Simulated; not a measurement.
**SiH4 (singlet): correlated methods under varied settings at scale of all distances = 1.102**

Aim: run SiH4 (singlet) at one geometry under a spread of methods and options, and see what each costs and gives.

Computed with an electronic-structure code, Gaussian basis. Level: the settings change from run to run.

13 further runs of the same task are left out: 2 for a known fault of the program, 8 that didn't finish, 3 set aside as unsound or not needed.

**1. The system**

The geometry derives from a PBE0/def2-TZVP stationary point (not a proven minimum). All distances are scaled together.

5 atoms, charge 0, spin multiplicity 1.

Atoms are counted from 1 here; the program's logs count them from 0.

Bond lengths: Si1–H2 1.636 Å, Si1–H3 1.636 Å, Si1–H4 1.636 Å, Si1–H5 1.636 Å. Angles: H2–Si1–H3 109.5°, H2–Si1–H4 109.5°, H2–Si1–H5 109.5°, H3–Si1–H4 109.5°, H3–Si1–H5 109.5°, H4–Si1–H5 109.5°.

**2. CCSD(T) on UHF/6-31G**

in.yaml

```yaml
crystal:
  periodic: [false, false, false]
  atoms:
    - {symbol: Si, position_ang: [0.000000, 0.000000, 0.000000]}
    - {symbol: H, position_ang: [0.943147, 0.946337, 0.944227]}
    - {symbol: H, position_ang: [-0.947225, -0.941575, 0.944905]}
    - {symbol: H, position_ang: [-0.941913, 0.942799, -0.948986]}
    - {symbol: H, position_ang: [0.945991, -0.947561, -0.940146]}
basis:
  gaussian: {orbitals: 6-31G}
magnetization: {spin_polarized: true, initial_magnetization: 0}
correlation: {method: ccsd_t, electrons: all, diis_vectors: 12}
```

On the command line:

```bash
$ dft run in.yaml --threads 1 --pin off --events-out ev --progress --plain --max-ram 2393MiB
```

The program printed:

```text
Functional definition: HF
  name "HF"
  cite "Fock, Z. Phys. 61, 126 (1930) doi:10.1007/BF01340294"
  parent pbe
  exchange = exact_x
  correlation = 0
268 factors; integrals over basis functions are off by at most 2.1e-4 eV
mean field evaluation 1: about -7922.3120 eV, gradient 4.8e0 eV
mean field evaluation 2: about -7922.3130 eV, gradient 4.8e0 eV
mean field evaluation 4: about -7922.5897 eV, gradient 1.5e-1 eV
mean field evaluation 8: about -7922.5900 eV, gradient 3.3e-6 eV
mean field -7922.59001394 eV, -291.1498128881 hartree, gradient 3.3e-6 eV, S^2 0.000000; 0 other end points of the search recorded, 0 dependent functions left out
reference -7922.59001394 eV, -291.1498128881 hartree; 9, 9 occupied and 12, 12 virtual orbitals, 268 factors
second order -1.93119205 eV of doubles, -0.00000000 eV of singles
cycle   1  -2.41025553 eV  change   -4.8e-1 eV  update   6.2e-2
cycle   2  -2.67008473 eV  change   -2.6e-1 eV  update   2.6e-2
cycle   3  -2.67635192 eV  change   -6.3e-3 eV  update   3.9e-3
cycle   4  -2.67779121 eV  change   -1.4e-3 eV  update   1.1e-3
cycle   5  -2.67763543 eV  change    1.6e-4 eV  update   3.5e-4
cycle   6  -2.67760964 eV  change    2.6e-5 eV  update   8.2e-5
cycle   7  -2.67767762 eV  change   -6.8e-5 eV  update   1.8e-5
cycle   8  -2.67767604 eV  change    1.6e-6 eV  update   4.1e-6
perturbative correction -0.03540030 eV, -0.0013009371 hartree
Total energy: -7925.30309028 eV, -291.2495166045 hartree
```

Run time: 0.27 s. Hardware: 1 thread of Intel Xeon 6975P-C, shared host.

From the report: ⟨S²⟩ of the determinant 0.000 (pure singlet: 0.00); correlation -2.7131 eV; T1 0.006; largest double amplitude 0.05.

**3. BCCD(T) on RHF/6-31G***

in.yaml: that of step 2 with these lines changed.

```diff
@@ -9,4 +9,5 @@
 basis:
-  gaussian: {orbitals: 6-31G}
-magnetization: {spin_polarized: true, initial_magnetization: 0}
-correlation: {method: ccsd_t, electrons: all, diis_vectors: 12}
+  gaussian: {orbitals: "6-31G*", fitting: {mean_field: def2-universal-jkfit}}
+magnetization: {spin_polarized: false}
+hamiltonian: {pseudopotentials: {relativity: none}}
+correlation: {method: bccd_t, electrons: all}
```

The command is unchanged.

The program printed, shortened:

```text
Functional definition: HF
  name "HF"
  cite "Fock, Z. Phys. 61, 126 (1930) doi:10.1007/BF01340294"
  parent pbe
[...]
200 factors; integrals over basis functions are off by at most 1.1e-1 eV
[...]
mean field -7923.75972981 eV, -291.1927991531 hartree, gradient 3.3e-7 eV, S^2 0.000000; 0 other end points of the search recorded, 0 dependent functions left out
reference -7923.75972981 eV, -291.1927991531 hartree; 9, 9 occupied and 18, 18 virtual orbitals, 200 factors
second order -2.61559657 eV of doubles, -0.00000000 eV of singles
cycle   1  -3.14145345 eV  change   -5.3e-1 eV  update   6.3e-2
[...]
cycle   8  -3.39318767 eV  change   -1.2e-5 eV  update   6.9e-6
perturbative correction -0.07763897 eV, -0.0028531796 hartree
Total energy: -7927.23055645 eV, -291.3203496798 hartree
```

Run time: 0.21 s. Hardware: 1 thread of Intel Xeon 6975P-C, shared host.

From the report: correlation -3.4708 eV; largest double amplitude 0.04.

**4. MRCISD+Q(relaxed)(2,5)/6-31G**

in.yaml: that of step 3 with these lines changed.

```diff
@@ -9,5 +9,3 @@
 basis:
-  gaussian: {orbitals: "6-31G*", fitting: {mean_field: def2-universal-jkfit}}
-magnetization: {spin_polarized: false}
-hamiltonian: {pseudopotentials: {relativity: none}}
-correlation: {method: bccd_t, electrons: all}
+  gaussian: {orbitals: 6-31G}
+correlation: {method: fic_mrcisd_q_relaxed, electrons: outside_noble_gas, active_space: {window: {electrons: 2, orbitals: 5}}}
```

The command is unchanged.

The program printed, shortened:

```text
Functional definition: HF
  name "HF"
  cite "Fock, Z. Phys. 61, 126 (1930) doi:10.1007/BF01340294"
  parent pbe
[...]
268 factors; integrals over basis functions are off by at most 2.1e-4 eV
[...]
mean field -7922.59001394 eV, -291.1498128881 hartree, gradient 1.8e-6 eV, S^2 0.000000; 0 other end points of the search recorded, 0 dependent functions left out
reference -7922.59001394 eV, -291.1498128881 hartree; 9, 9 occupied and 12, 12 virtual orbitals, 268 factors
state -7923.13765171 eV, -291.1699382048 hartree
contracted CI cycle   1: correlation 0.00000000 eV, 0.0000000000 hartree, residual 8.92e0 eV
contracted CI cycle   2: correlation -1.87509562 eV, -0.0689084931 hartree, residual 1.83e0 eV
contracted CI cycle   3: correlation -1.97435006 eV, -0.0725560264 hartree, residual 5.48e-1 eV
contracted CI cycle   4: correlation -1.98137662 eV, -0.0728142479 hartree, residual 1.77e-1 eV
contracted CI cycle   5: correlation -1.98215559 eV, -0.0728428745 hartree, residual 6.81e-2 eV
contracted CI cycle   6: correlation -1.98225584 eV, -0.0728465586 hartree, residual 2.83e-2 eV
contracted CI cycle   7: correlation -1.98227408 eV, -0.0728472290 hartree, residual 9.21e-3 eV
contracted CI cycle   8: correlation -1.98227650 eV, -0.0728473179 hartree, residual 3.35e-3 eV
contracted CI cycle   9: correlation -1.98227678 eV, -0.0728473282 hartree, residual 1.12e-3 eV
state -7923.13765171 eV, -291.1699382048 hartree; corrected -7925.23919841 eV, -291.2471686215 hartree
Total energy: -7925.23919841 eV, -291.2471686215 hartree
```

Wall time 0.63 s (1 thread of Intel Xeon 6975P-C, shared host).

From the report: 17 determinants; active occupations 1.97, 0.03, 0.00, 0.00, 0.00.

**5. CISD/6-31++G****

in.yaml: that of step 4 with these lines changed.

```diff
@@ -9,3 +9,4 @@
 basis:
-  gaussian: {orbitals: 6-31G}
-correlation: {method: fic_mrcisd_q_relaxed, electrons: outside_noble_gas, active_space: {window: {electrons: 2, orbitals: 5}}}
+  gaussian: {orbitals: "6-31++G**"}
+correlation: {active_space: {ras: {orbitals: [4, 0, 38], electrons: 8, max_holes: 2, max_particles: 2}, fixed_orbitals: true}}
+output: {forces: true}
```

Same command.

The program printed, shortened:

```text
Functional definition: HF
  name "HF"
  cite "Fock, Z. Phys. 61, 126 (1930) doi:10.1007/BF01340294"
  parent pbe
[...]
425 factors; integrals over basis functions are off by at most 4.6e-4 eV
[...]
mean field -7923.96237844 eV, -291.2002463531 hartree, gradient 1.5e-6 eV, S^2 0.000000; 0 other end points of the search recorded, 0 dependent functions left out
reference -7923.96237844 eV, -291.2002463531 hartree; 9, 9 occupied and 38, 38 virtual orbitals, 425 factors
state -7927.52542277 eV, -291.3311858169 hartree
[...]
Total energy: -7927.52542277 eV, -291.3311858169 hartree
Atom 0 at     0.000000     0.000000     0.000000 Å, force     0.000000    -0.000000    -0.000001 eV/Å
Atom 1 at     0.943147     0.946337     0.944227 Å, force    -1.320950    -1.325418    -1.322462 eV/Å
Atom 2 at    -0.947225    -0.941575     0.944905 Å, force     1.326661     1.318748    -1.323412 eV/Å
Atom 3 at    -0.941913     0.942799    -0.948986 Å, force     1.319222    -1.320464     1.329128 eV/Å
Atom 4 at     0.945991    -0.947561    -0.940146 Å, force    -1.324934     1.327133     1.316747 eV/Å
Dipole moment:    -0.000000     0.000000     0.000000 e Å
```

It took 1.1 s on 1 thread of Intel Xeon 6975P-C, shared host.

From the report: 8,399 determinants.

**6. CCSDT(Q) on RHF/def2-SVP**

in.yaml: that of step 5 with these lines changed.

```diff
@@ -9,4 +9,5 @@
 basis:
-  gaussian: {orbitals: "6-31++G**"}
-correlation: {active_space: {ras: {orbitals: [4, 0, 38], electrons: 8, max_holes: 2, max_particles: 2}, fixed_orbitals: true}}
+  gaussian: {orbitals: def2-SVP}
+magnetization: {spin_polarized: false}
+correlation: {method: ccsdt_q, electrons: outside_noble_gas, diis_vectors: 12}
 output: {forces: true}
```

Launched as before.

The program printed, shortened:

```text
Functional definition: HF
  name "HF"
  cite "Fock, Z. Phys. 61, 126 (1930) doi:10.1007/BF01340294"
  parent pbe
[...]
662 factors; integrals over basis functions are off by at most 1.5e-7 eV
[...]
mean field -7921.90525129 eV, -291.1246483248 hartree, gradient 5.7e-7 eV, S^2 0.000000; 0 other end points of the search recorded, 0 dependent functions left out
5 core orbitals not correlated: weight in the atoms' cores, before any rotation towards them, 1.000 or more for the frozen orbitals, at most 0.000 for the correlated occupied ones
reference -7921.90525129 eV, -291.1246483248 hartree; 4, 4 occupied and 29, 29 virtual orbitals, 662 factors
second order -3.16395470 eV of doubles, -0.00000000 eV of singles
cycle   1  -3.77614268 eV  change   -6.1e-1 eV  update   6.4e-2
[...]
cycle  11  -4.12526358 eV  change   -4.3e-7 eV  update   3.4e-7
perturbative correction -0.00176469 eV, -0.0000648510 hartree
[...]
Total energy: -7926.03227956 eV, -291.2763138161 hartree
Atom 0 at     0.000000     0.000000     0.000000 Å, force     0.000000    -0.000000    -0.000001 eV/Å
Atom 1 at     0.943147     0.946337     0.944227 Å, force    -1.209316    -1.213407    -1.210701 eV/Å
Atom 2 at    -0.947225    -0.941575     0.944905 Å, force     1.214545     1.207301    -1.211571 eV/Å
Atom 3 at    -0.941913     0.942799    -0.948986 Å, force     1.207735    -1.208871     1.216804 eV/Å
Atom 4 at     0.945991    -0.947561    -0.940146 Å, force    -1.212964     1.214977     1.205469 eV/Å
Dipole moment:     0.000000    -0.000000     0.000000 e Å
```

Wall time 13 s (1 thread of Intel Xeon 6975P-C, shared host); peak memory 0.38 GiB.

From the report: correlation -4.1270 eV; T1 0.011; largest double amplitude 0.05.

**7. The runs in one table**

Where basis and cores are those of an earlier FCI/6-31G run (-7925.2250 eV), and the state is the same kind, the miss against it is given.

```csv
level,correlated,functions,energy (eV),from FCI (meV),time
CCSD(T) on UHF/6-31G,all,21,-7925.3031,,0.27 s
BCCD(T) on RHF/6-31G*,all,27,-7927.2306,,0.21 s
"MRCISD+Q(relaxed)(2,5)/6-31G",outside noble gas,21,-7925.2392,-14.2,0.63 s
CISD/6-31++G**,outside noble gas,47,-7927.5254,,1.1 s
CCSDT(Q) on RHF/def2-SVP,outside noble gas,38,-7926.0323,,13 s
```

**8. What came out**

| quantity | value |
| --- | --- |
| runs | 5 |
| quickest | BCCD(T) on RHF/6-31G*, 0.21 s |
| slowest | CCSDT(Q) on RHF/def2-SVP, 13 s |

What this shows: Total energies in different bases, with other cores or another treatment of relativity can't be set against each other. CCSDT(Q) on RHF/def2-SVP took 60 times as long as BCCD(T) on RHF/6-31G*; the jobs differ in more than the method.
